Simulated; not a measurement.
## Formation enthalpy of some intermetallic compounds

Method: PBE-D4 (PAW). Runs at this level warned that an interatomic distance lies near a switch of the dispersion term, which can move the relaxed cell. References are measured values at room or unstated temperature, uncorrected, so that the deviations hold thermal and zero-point effects besides the level's error.

Values in eV/atom.

```json
[
 {"solid": "L1₀ (CuAu-type) TiAl", "reference": "-0.38†", "PBE-D4": "-0.415", "deviation (eV/atom)": "-0.035"},
 {"solid": "L1₀ (CuAu-type) CuAu", "reference": "-0.093†", "PBE-D4": "-0.026", "deviation (eV/atom)": "+0.067"},
 {"solid": "L1₂ (Cu3Au-type) Al3Sc", "reference": "-0.451†", "PBE-D4": "-0.468", "deviation (eV/atom)": "-0.017"},
 {"solid": "CsCl-type NiAl", "reference": "-0.640†", "PBE-D4": "-0.689", "deviation (eV/atom)": "-0.049"},
 {"solid": "L1₀ (CuAu-type) FePt", "reference": "-0.238†", "PBE-D4": "-0.202", "deviation (eV/atom)": "+0.036"},
 {"solid": "L1₂ (Cu3Au-type) Ni3Al", "reference": "-0.420†", "PBE-D4": "-0.452", "deviation (eV/atom)": "-0.032"},
 {"solid": "CsCl-type AuZn (cubic form, which distorts at low temperature)", "reference": "-0.235†", "PBE-D4": "-0.234", "deviation (eV/atom)": "+0.001"},
 {"solid": "CsCl-type CuZn", "reference": "-0.124†", "PBE-D4": "-0.092", "deviation (eV/atom)": "+0.032"},
 {"solid": "CsCl-type FeAl", "reference": "-0.260†", "PBE-D4": "-0.355", "deviation (eV/atom)": "-0.095"},
 {"solid": "L1₂ (Cu3Au-type) Cu3Au", "reference": "-0.074", "PBE-D4": "-0.019", "deviation (eV/atom)": "+0.055"},
 {"solid": "CsCl-type TiCo", "reference": "-0.428†", "PBE-D4": "-0.376", "deviation (eV/atom)": "+0.052"},
 {"solid": "CsCl-type RuAl", "reference": "-0.644†", "PBE-D4": "-0.676", "deviation (eV/atom)": "-0.032"},
 {"solid": "CsCl-type CoAl", "reference": "-0.537†", "PBE-D4": "-0.644", "deviation (eV/atom)": "-0.107"},
 {"solid": "antifluorite Mg2Ge", "reference": "-0.398†", "PBE-D4": "-0.329", "deviation (eV/atom)": "+0.069"}
]
```

Over these 14 solids the mean deviation is -0.004 eV/atom, the mean absolute deviation 0.048 eV/atom (median 0.042 eV/atom), and the worst case CsCl-type CoAl at -0.107 eV/atom (its reference is marked and can be at fault); the value is above the reference in 7 of 14 cases.

Spin–orbit coupling is left out, also for the solids with elements from indium on (L1₀ (CuAu-type) CuAu, L1₀ (CuAu-type) FePt, CsCl-type AuZn, L1₂ (Cu3Au-type) Cu3Au); its size isn't shown.

† marks references with one source in our tables, § those from which another value on file, of any temperature, differs by over 15 %.

Differences are worked out from the printed values.

The solid named is at each level's own relaxed cell; a reference phase can be a single point on another level's cell. Caveats: symmetry holds this phase in the static calculation, where it need not be a minimum (CsCl-type AuZn). The program's density-functional and Hartree–Fock values are scalar-relativistic unless marked +SOC, with PAW data made under PBE.

Density-functional runs with spin start from parallel moments for L1₀ (CuAu-type) FePt, parallel moments for L1₂ (Cu3Au-type) Ni3Al. CsCl-type FeAl is taken without moments, though PBE favours a ferromagnetic state for it, so its value isn't that of PBE's ground state.

Not in this set, of the intermetallic compounds with a reference value in our tables and a result at some level: 43 for no value at PBE-D4 (not run, a failed fit, an unstable or unbound cell, or a value held back for tests); 29 for a reference of another kind, counted apart (A15 Cr3Ga, Cr5Ge3 (I4/mcm, No. 140), Dy7Rh3 (P6₃mc, No. 186), FeGe2 (I4/mcm, No. 140), FeGe (P6/mmm, No. 191) and 24 more); 1 set aside over the magnetic state of its run (PBE-D4) (CsCl-type FeTi, in nature a paramagnet without ordered moments). These can be a level's worst cases. At least 12 more with a reference value are held back for tests. Layered and molecular crystals are counted apart.

References as tabulated in Wang et al. (2021), doi:10.1038/s41598-021-94550-5; Nepal et al. (2019), arXiv:1905.09348; Nepal et al. (2020), arXiv:2007.11150; Zope and Mishin (2003), arXiv:cond-mat/0306298.

The program is an electronic-structure code.
